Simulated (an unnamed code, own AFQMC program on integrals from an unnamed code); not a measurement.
# AlSiH₂ (doublet): quantum Monte Carlo beside coupled cluster at scale of all distances = 2.408, cc-pVDZ, part 2 of 2

unnamed code, Gaussian basis, and an in-house AFQMC program on its integrals; all values are calculated; cc-pVDZ, frozen cores.

## Step 11: CCSD(T) on ROHF

in.yaml

```yaml
crystal:
  periodic: [false, false, false]
  atoms:
    - {symbol: Si, position_ang: [-0.135621, 0.000000, 2.785517]}
    - {symbol: Al, position_ang: [0.073379, 0.000000, -3.252591]}
    - {symbol: H, position_ang: [0.907346, -2.864044, 4.726119]}
    - {symbol: H, position_ang: [0.907346, 2.864044, 4.726119]}
basis:
  gaussian: {orbitals: cc-pVDZ}
magnetization: {spin_polarized: false, initial_magnetization: 1}
correlation: {method: ccsd_t, electrons: outside_noble_gas, hamiltonian_folder: ham}
```

On the command line:

```sh
$ dft run in.yaml --threads 1 --pin off --events-out ev --progress --plain --max-ram 1382MiB
```

What it wrote (excerpt; [...] marks lines left out):

```text
Functional definition: HF
  name "HF"
  cite "Fock, Z. Phys. 61, 126 (1930) doi:10.1007/BF01340294"
  parent pbe
[...]
457 factors; integrals over basis functions are off by at most 3.0e-4 eV
[...]
mean field -14463.85518402 eV, -531.5368740595 hartree, gradient 1.6e-6 eV, S^2 0.750000; 38 other end points of the search recorded, 0 dependent functions left out
[...]
determinant -14463.85518402 eV, -531.5368740595 hartree, with singles and doubles -14469.85897612 eV, -531.7575093498 hartree
determinant -14463.00365825 eV, -531.5055810647 hartree, with singles and doubles -14471.11640881 eV, -531.8037191489 hartree
determinant -14462.94380378 eV, -531.5033814536 hartree, with singles and doubles -14471.11835289 eV, -531.8037905925 hartree
determinant -14462.93894731 eV, -531.5032029816 hartree, with singles and doubles -14471.11416406 eV, -531.8036366559 hartree
[...]
determinant -14462.94380378 eV, -531.5033814536 hartree, with singles and doubles -14471.67042939 eV, -531.8240790294 hartree
determinant -14462.93894731 eV, -531.5032029816 hartree, with singles and doubles -14471.66941539 eV, -531.8240417658 hartree
unrestricted determinant -14468.94162000 eV, -531.7237971341 hartree, S^2 2.7400
10 core orbitals not correlated: weight in the atoms' cores, before any rotation towards them, 1.000 or more for the frozen orbitals, at most 0.000 for the correlated occupied ones
reference -14463.00365825 eV, -531.5055810647 hartree; 5, 4 occupied and 31, 32 virtual orbitals, 457 factors
second order -5.33716626 eV of doubles, -0.05065405 eV of singles
cycle   1  -8.89325746 eV  change   -3.3e-6 eV  update   5.1e-6
cycle   2  -8.89325275 eV  change    4.7e-6 eV  update   4.6e-6
perturbative correction -0.22388430 eV, -0.0082275962 hartree
WARN: the results are in doubt because among natural orbitals the method converges to other amplitudes
Total energy: -14472.12079529 eV, -531.8406296713 hartree
In doubt: among natural orbitals the method converges to other amplitudes
```

Run time: 91 s. Hardware: 1 thread of Intel Xeon at 2.50GHz (Skylake/Cascade Lake), shared host.

From the report: correlation -9.1171 eV; T1 0.364; largest double amplitude 0.16. The program marks this result as in doubt; its last lines say why.

This run also writes the integrals to the folder ham.

## Step 12: CCSDT(Q) on ROHF

Changes to in.yaml since step 11:

```diff
@@ -10,2 +10,2 @@
 magnetization: {spin_polarized: false, initial_magnetization: 1}
-correlation: {method: ccsd_t, electrons: outside_noble_gas, hamiltonian_folder: ham}
+correlation: {method: ccsdt_q, electrons: outside_noble_gas}
```

The command is unchanged.

What it wrote:

```text
Functional definition: HF
  name "HF"
  cite "Fock, Z. Phys. 61, 126 (1930) doi:10.1007/BF01340294"
  parent pbe
  exchange = exact_x
  correlation = 0
772 factors; integrals over basis functions are off by at most 9.9e-8 eV
mean field evaluation 1: about -14459.5329 eV, gradient 1.6e1 eV
mean field evaluation 2: about -14459.5409 eV, gradient 1.6e1 eV
mean field evaluation 4: about -14461.4280 eV, gradient 9.9e0 eV
mean field evaluation 8: about -14462.1870 eV, gradient 2.0e0 eV
mean field evaluation 16: about -14462.1552 eV, gradient 5.8e0 eV
mean field evaluation 32: about -14463.8552 eV, gradient 1.6e-6 eV
mean field evaluation 64: about -14459.5329 eV, gradient 1.6e1 eV
mean field evaluation 96: about -14462.9653 eV, gradient 1.7e-1 eV
mean field evaluation 128: about -14462.4395 eV, gradient 2.1e-2 eV
mean field evaluation 160: about -14462.8001 eV, gradient 2.8e-1 eV
mean field evaluation 192: about -14463.0037 eV, gradient 8.6e-8 eV
mean field evaluation 224: about -14456.1039 eV, gradient 2.4e1 eV
mean field evaluation 256: about -14463.8477 eV, gradient 2.4e-1 eV
mean field evaluation 288: about -14463.8543 eV, gradient 5.9e-2 eV
mean field evaluation 320: about -14463.7771 eV, gradient 4.6e-1 eV
mean field evaluation 352: about -14461.1266 eV, gradient 7.9e0 eV
mean field evaluation 384: about -14460.4730 eV, gradient 2.2e-1 eV
mean field evaluation 416: about -14462.5643 eV, gradient 6.2e0 eV
mean field evaluation 448: about -14457.5613 eV, gradient 2.1e1 eV
mean field evaluation 480: about -14461.6185 eV, gradient 5.9e0 eV
mean field evaluation 512: about -14462.9949 eV, gradient 3.0e-1 eV
mean field evaluation 544: about -14459.4244 eV, gradient 3.3e0 eV
mean field evaluation 576: about -14462.4892 eV, gradient 1.6e0 eV
mean field evaluation 608: about -14461.7304 eV, gradient 3.1e0 eV
mean field evaluation 640: about -14459.9271 eV, gradient 4.5e0 eV
mean field evaluation 672: about -14462.6442 eV, gradient 4.8e-3 eV
mean field evaluation 704: about -14462.4395 eV, gradient 3.7e-3 eV
mean field evaluation 736: about -14462.5569 eV, gradient 2.8e-1 eV
mean field evaluation 768: about -14461.0575 eV, gradient 1.8e0 eV
mean field evaluation 800: about -14460.6109 eV, gradient 1.0e-2 eV
mean field evaluation 832: about -14460.6224 eV, gradient 7.7e-2 eV
mean field evaluation 864: about -14460.6082 eV, gradient 8.8e-2 eV
mean field evaluation 896: about -14460.4799 eV, gradient 4.4e-2 eV
mean field evaluation 928: about -14460.4900 eV, gradient 6.8e-2 eV
mean field evaluation 960: about -14460.4760 eV, gradient 7.8e-2 eV
mean field evaluation 992: about -14460.2863 eV, gradient 3.5e-2 eV
mean field evaluation 1024: about -14460.2876 eV, gradient 2.9e-2 eV
mean field evaluation 1056: about -14460.2404 eV, gradient 7.2e-2 eV
mean field evaluation 1088: about -14460.2657 eV, gradient 2.7e-3 eV
mean field evaluation 1120: about -14460.9875 eV, gradient 8.4e0 eV
mean field evaluation 1152: about -14457.9726 eV, gradient 1.6e1 eV
mean field evaluation 1184: about -14459.7988 eV, gradient 7.8e-4 eV
mean field evaluation 1216: about -14463.0023 eV, gradient 1.8e-1 eV
mean field evaluation 1248: about -14460.1663 eV, gradient 2.8e0 eV
mean field evaluation 1280: about -14462.0284 eV, gradient 1.1e0 eV
mean field evaluation 1312: about -14461.9220 eV, gradient 6.5e-1 eV
mean field evaluation 1344: about -14460.3156 eV, gradient 5.8e0 eV
mean field evaluation 1376: about -14461.0443 eV, gradient 2.6e0 eV
mean field evaluation 1408: about -14460.2306 eV, gradient 2.9e-1 eV
mean field evaluation 1440: about -14460.2422 eV, gradient 2.3e-3 eV
mean field evaluation 1472: about -14460.2624 eV, gradient 4.9e-1 eV
mean field evaluation 1504: about -14460.6551 eV, gradient 5.9e0 eV
mean field evaluation 1536: about -14462.4949 eV, gradient 2.3e-1 eV
mean field evaluation 1568: about -14461.9121 eV, gradient 4.2e0 eV
mean field evaluation 1600: about -14461.9908 eV, gradient 1.0e0 eV
mean field evaluation 1632: about -14460.4700 eV, gradient 6.1e0 eV
mean field evaluation 1664: about -14462.5907 eV, gradient 2.9e0 eV
mean field evaluation 1696: about -14460.2422 eV, gradient 2.5e-3 eV
mean field evaluation 1728: about -14460.9265 eV, gradient 4.2e0 eV
mean field evaluation 1760: about -14460.3470 eV, gradient 2.2e-1 eV
mean field evaluation 1792: about -14460.4595 eV, gradient 2.2e-3 eV
mean field evaluation 1824: about -14460.6225 eV, gradient 2.8e-4 eV
mean field evaluation 1856: about -14462.4266 eV, gradient 2.3e0 eV
mean field evaluation 1888: about -14462.5015 eV, gradient 2.9e-4 eV
mean field evaluation 1920: about -14461.6808 eV, gradient 1.6e0 eV
mean field evaluation 1952: about -14461.9024 eV, gradient 1.7e0 eV
mean field evaluation 1984: about -14462.4221 eV, gradient 2.7e0 eV
mean field evaluation 2016: about -14462.4392 eV, gradient 1.6e-1 eV
mean field -14463.85515271 eV, -531.5368729089 hartree, gradient 1.5e-6 eV, S^2 0.750000; 38 other end points of the search recorded, 0 dependent functions left out
mean field evaluation 2048: about -14462.5268 eV, gradient 3.2e0 eV
mean field evaluation 2080: about -14462.8468 eV, gradient 1.1e0 eV
mean field evaluation 2112: about -14468.9139 eV, gradient 2.6e-1 eV
mean field evaluation 2144: about -14468.9249 eV, gradient 5.5e-2 eV
mean field evaluation 2176: about -14462.9247 eV, gradient 4.4e-1 eV
mean field evaluation 2208: about -14462.9290 eV, gradient 2.7e-4 eV
mean field evaluation 2240: about -14468.9275 eV, gradient 8.2e-3 eV
mean field evaluation 2272: about -14468.9410 eV, gradient 2.6e-2 eV
mean field evaluation 2304: about -14468.9379 eV, gradient 1.2e-1 eV
mean field evaluation 2336: about -14468.4745 eV, gradient 2.0e-1 eV
mean field evaluation 2368: about -14468.9370 eV, gradient 2.3e-2 eV
mean field evaluation 2400: about -14468.9330 eV, gradient 3.0e-2 eV
mean field evaluation 2432: about -14466.9024 eV, gradient 9.3e0 eV
mean field evaluation 2464: about -14468.8698 eV, gradient 1.7e0 eV
mean field evaluation 2496: about -14468.9352 eV, gradient 8.0e-2 eV
mean field evaluation 2528: about -14468.9306 eV, gradient 5.3e-6 eV
mean field evaluation 2560: about -14463.0037 eV, gradient 1.3e-3 eV
determinant -14463.85515271 eV, -531.5368729089 hartree, with singles and doubles -14469.85908403 eV, -531.7575133155 hartree
determinant -14463.00368027 eV, -531.5055818740 hartree, with singles and doubles -14471.11644617 eV, -531.8037205216 hartree
determinant -14462.94380952 eV, -531.5033816646 hartree, with singles and doubles -14471.11837176 eV, -531.8037912857 hartree
determinant -14462.93895283 eV, -531.5032031843 hartree, with singles and doubles -14471.11418540 eV, -531.8036374400 hartree
determinant -14462.80414785 eV, -531.4982491926 hartree, with singles and doubles -14469.22620929 eV, -531.7342555976 hartree
determinant -14462.64420416 eV, -531.4923713707 hartree, with singles and doubles -14468.96895128 eV, -531.7248015402 hartree
determinant -14462.54711167 eV, -531.4888032874 hartree, with singles and doubles -14470.03727589 eV, -531.7640617454 hartree
determinant -14462.50145256 eV, -531.4871253462 hartree, with singles and doubles -14469.07236455 eV, -531.7286019077 hartree
determinant -14462.45632533 eV, -531.4854669508 hartree, with singles and doubles -14466.69014334 eV, -531.6410568929 hartree
determinant -14462.43949547 eV, -531.4848484649 hartree, with singles and doubles -14468.17583051 eV, -531.6956548895 hartree
determinant -14462.06997121 eV, -531.4712686987 hartree, with singles and doubles -14469.24233759 eV, -531.7348483018 hartree
determinant -14462.05520600 eV, -531.4707260875 hartree, with singles and doubles -14468.92720062 eV, -531.7232672315 hartree
determinant -14461.94131405 eV, -531.4665406354 hartree, with singles and doubles -14469.33074423 eV, -531.7380971858 hartree
determinant -14461.89021571 eV, -531.4646628062 hartree, with singles and doubles -14469.06463746 eV, -531.7283179423 hartree
determinant -14461.71758942 eV, -531.4583189069 hartree, with no singles and doubles
determinant -14461.67384804 eV, -531.4567114410 hartree, with no singles and doubles
determinant -14461.10580013 eV, -531.4358360653 hartree, with no singles and doubles
determinant -14460.62249357 eV, -531.4180748769 hartree, with singles and doubles -14468.92692702 eV, -531.7232571769 hartree
determinant -14460.61094940 eV, -531.4176506363 hartree, with singles and doubles -14468.91502095 eV, -531.7228196372 hartree
determinant -14460.49010511 eV, -531.4132096904 hartree, with singles and doubles -14468.93636880 eV, -531.7236041561 hartree
determinant -14460.47999635 eV, -531.4128382004 hartree, with singles and doubles -14468.92752558 eV, -531.7232791737 hartree
determinant -14460.45949842 eV, -531.4120849153 hartree, with singles and doubles -14468.90846336 eV, -531.7225786500 hartree
determinant -14463.85515271 eV, -531.5368729089 hartree, with singles and doubles -14471.92299280 eV, -531.8333605636 hartree
determinant -14463.00368027 eV, -531.5055818740 hartree, with singles and doubles -14471.89695470 eV, -531.8324036812 hartree
determinant -14462.94380952 eV, -531.5033816646 hartree, with singles and doubles -14471.67048170 eV, -531.8240809518 hartree
determinant -14462.93895283 eV, -531.5032031843 hartree, with singles and doubles -14471.66946279 eV, -531.8240435076 hartree
unrestricted determinant -14468.94166421 eV, -531.7237987588 hartree, S^2 2.7400
10 core orbitals not correlated: weight in the atoms' cores, before any rotation towards them, 1.000 or more for the frozen orbitals, at most 0.000 for the correlated occupied ones
reference -14463.00368027 eV, -531.5055818740 hartree; 5, 4 occupied and 31, 32 virtual orbitals, 772 factors
second order -5.33723912 eV of doubles, -0.05065395 eV of singles
Error: SIGTERM received: run cancelled behind 2568 evaluations of the mean field
```

It took 3.4 min on 1 thread of Intel Xeon at 2.50GHz (Skylake/Cascade Lake), shared host.

The run was cut at its time limit; it gives no energy for the table.

## Step 13: Phaseless AFQMC, CISD trial on ROHF

It reads the integrals that the CCSD(T) run on this determinant wrote.

On the command line:

```sh
$ afqmc ham --method phaseless --trial cisd --walkers 60 --populations 1 --least-time 40 --time-step 0.005 --steps-per-block 50 --equilibration-blocks 40 --max-blocks 300 --target-error 0.00072 --factor-cut 1e-05 --start spin_pure --seed 6079 --release-times 0.24,0.51,0.99,1.62,2.4 --release-step 0.03 --release-every 4 --taylor-order 6
```

What it wrote:

```text
orbitals 36  electrons 5 4  factors 189 of 457
reference energy -531.50558106 Eh
CCSD correlation -0.31838905 Eh in 123 cycles, weight of the determinant in the CISD state 0.3960
energy of the start -531.823970 Eh
 block  time / (1/Eh)  mean weight  energy / Eh
     1     0.250  1.0007  -531.812809
     2     0.500  0.9991  -531.808610
     3     0.750  1.0021  -531.806566
     4     1.000  1.0000  -531.805462
     5     1.250  1.0004  -531.806550
     6     1.500  1.0002  -531.806010
     7     1.750  0.9995  -531.805548
     8     2.000  1.0009  -531.807438
     9     2.250  0.9991  -531.808129
    10     2.500  0.9993  -531.803804
    17     4.250  0.9997  -531.819830
    25     6.250  0.9996  -531.816223
    33     8.250  1.0010  -531.812575
    41    10.250  0.9997  -531.816245
    49    12.250  1.0018  -531.819437
    57    14.250  0.9989  -531.796979
    65    16.250  1.0006  -531.808199
    73    18.250  0.9994  -531.813826
    81    20.250  0.9992  -531.816387
    89    22.250  1.0011  -531.834869
    97    24.250  1.0021  -531.813592
   105    26.250  1.0018  -531.873128
   113    28.250  1.0006  -531.804141
   121    30.250  0.9995  -531.850210
   129    32.250  1.0001  -531.839297
   137    34.250  0.9985  -531.797476
   145    36.250  1.0011  -531.837623
   153    38.250  0.9987  -531.808845
   161    40.250  0.9990  -531.810049
   169    42.250  0.9994  -531.814179
   177    44.250  1.0001  -531.809392
   185    46.250  0.9996  -531.841463
   193    48.250  1.0012  -531.842886
   201    50.250  0.9994  -531.806951
   209    52.250  1.0004  -531.851223
   217    54.250  0.9971  -531.829320
   225    56.250  1.0006  -531.843782
   233    58.250  0.9987  -531.816672
   241    60.250  0.9998  -531.775285
   249    62.250  1.0017  -531.833047
   257    64.250  1.0005  -531.832012
   265    66.250  1.0015  -531.830079
   273    68.250  1.0024  -531.826757
   281    70.250  1.0010  -531.835526
   289    72.250  1.0006  -531.796697
   297    74.250  0.9996  -531.803214
   305    76.250  1.0036  -531.818960
   313    78.250  0.9992  -531.806365
   321    80.250  1.0043  -531.832451
   329    82.250  1.0015  -531.816921
   337    84.250  1.0011  -531.783584
blocks merged  error / Eh  count
     1  0.001128  300
     2  0.001433  150
     4  0.001763  75
     8  0.002251  37
    16  0.002764  18
    32  0.002754  9
released: time / (1/Eh)  energy / Eh  error  mean overlap
  0.24  -531.823108  0.003476  0.9949
  0.51  -531.820852  0.003125  0.9941
  0.99  -531.819682  0.003230  0.9933
  1.62  -531.823222  0.003857  0.9794
  2.40  -531.832153  0.005769  0.9818
energy -531.819632 +/- 0.002764 Eh
```

Energy -14471.5494 ± 0.0752 eV. The run doesn't count as converged. Caveats: constraint bias not in the error; error above the target; amplitudes from another CCSD root; other amplitudes.

## Step 14: Phaseless AFQMC, single-determinant trial on ROHF

It reads the integrals that the CCSD(T) run on this determinant wrote.

On the command line:

```sh
$ afqmc ham --method phaseless --trial hf --walkers 120 --populations 1 --least-time 40 --time-step 0.005 --steps-per-block 20 --equilibration-blocks 160 --max-blocks 600 --target-error 0.00216 --factor-cut 1e-05 --start spin_pure --seed 2796 --taylor-order 6
```

What it wrote:

```text
orbitals 36  electrons 5 4  factors 189 of 457
reference energy -531.50558106 Eh
CCSD correlation -0.31838905 Eh in 123 cycles, weight of the determinant in the CISD state 0.3960
energy of the start -531.505581 Eh
 block  time / (1/Eh)  mean weight  energy / Eh
     1     0.100  0.9997  -531.524079
     2     0.200  1.0016  -531.540589
     3     0.300  1.0001  -531.555854
     4     0.400  1.0004  -531.569826
     5     0.500  1.0006  -531.579843
     6     0.600  1.0014  -531.593026
     7     0.700  1.0004  -531.603735
     8     0.800  1.0016  -531.609306
     9     0.900  1.0015  -531.618697
    10     1.000  0.9995  -531.625540
    20     2.000  1.0012  -531.677008
    39     3.900  1.0001  -531.715423
    58     5.800  0.9986  -531.749937
    77     7.700  1.0024  -531.761088
    96     9.600  0.9983  -531.724607
   115    11.500  1.0000  -531.804671
   134    13.400  0.9987  -531.756653
   153    15.300  0.9991  -531.688954
   172    17.200  0.9991  -531.709529
   191    19.100  0.9998  -531.722428
   210    21.000  1.0003  -531.726374
   229    22.900  1.0007  -531.692130
   248    24.800  0.9997  -531.725632
   267    26.700  0.9995  -531.748206
   286    28.600  1.0010  -531.721363
   305    30.500  1.0003  -531.735582
   324    32.400  1.0016  -531.740974
   343    34.300  1.0015  -531.727142
   362    36.200  1.0003  -531.789369
   381    38.100  1.0016  -531.717914
   400    40.000  1.0013  -531.700304
   419    41.900  1.0000  -531.784393
   438    43.800  0.9999  -531.745288
   457    45.700  1.0007  -531.749500
   476    47.600  0.9996  -531.755826
   495    49.500  1.0021  -531.718355
   514    51.400  0.9991  -531.704676
   533    53.300  1.0011  -531.721424
   552    55.200  0.9997  -531.720035
   571    57.100  1.0009  -531.693500
   590    59.000  1.0007  -531.718299
   609    60.900  0.9985  -531.742270
   628    62.800  0.9986  -531.768215
   647    64.700  1.0056  -531.802176
   666    66.600  0.9997  -531.770884
   685    68.500  1.0001  -531.741272
   704    70.400  1.0012  -531.743288
   723    72.300  1.0014  -531.733256
   742    74.200  0.9994  -531.688152
blocks merged  error / Eh  count
     1  0.001132  600
     2  0.001459  300
     4  0.001848  150
     8  0.002219  75
    16  0.002677  37
    32  0.003337  18
    64  0.002150  9
energy -531.734406 +/- 0.003337 Eh
```

Hardware: 1 thread of Intel Xeon at 2.50GHz (Skylake/Cascade Lake), shared host.

Energy -14469.2303 ± 0.0908 eV. Caveats: constraint bias not in the error; error above the target; amplitudes from another CCSD root; other amplitudes.

## Step 15: AFQMC on the ladder

On the UHF determinant, counted from CCSD(T) (a yardstick, not exact):

```tsv
level	energy (eV)	from CCSD(T) (kJ/mol)	statistical error (kJ/mol)
HF	-14468.9410	+299.7	
MP2	-14471.0162	+99.4	
CCSD	-14471.9963	+4.9	
CCSD(T)	-14472.0468	0.0	
Phaseless AFQMC, single-determinant trial, step 0.005, 120 walkers	-14472.0910	-4.3	4.8
```

On the ROHF determinant, counted from CCSD(T) (a yardstick, not exact):

```tsv
level	energy (eV)	from CCSD(T) (kJ/mol)	statistical error (kJ/mol)
HF	-14463.0037	+879.7	
MP2	-14468.3915	+359.8	
CCSD	-14471.8969	+21.6	
CCSD(T)	-14472.1208	0.0	
Phaseless AFQMC, single-determinant trial, step 0.005, 120 walkers	-14469.2303	+278.9	8.8
```

The functionals' totals stand on their own zeros and serve differences with other points: PBE -14488.756 eV; r2SCAN -14494.944 eV; PBE0 -14490.070 eV; B3LYP -14497.823 eV; wB97M-V -14495.091 eV; B2PLYP -14489.898 eV.

## Step 16: Summary of results

The summary covers parts 1 to 2.

```
                                                      quantity                value
 Phaseless AFQMC, single-determinant trial on UHF from CCSD(T)    -4.3 ± 4.8 kJ/mol
Phaseless AFQMC, single-determinant trial on ROHF from CCSD(T)  +278.9 ± 8.8 kJ/mol
```

In words: Error bars are statistical and leave out the constraint, the time step and what remains of the start.
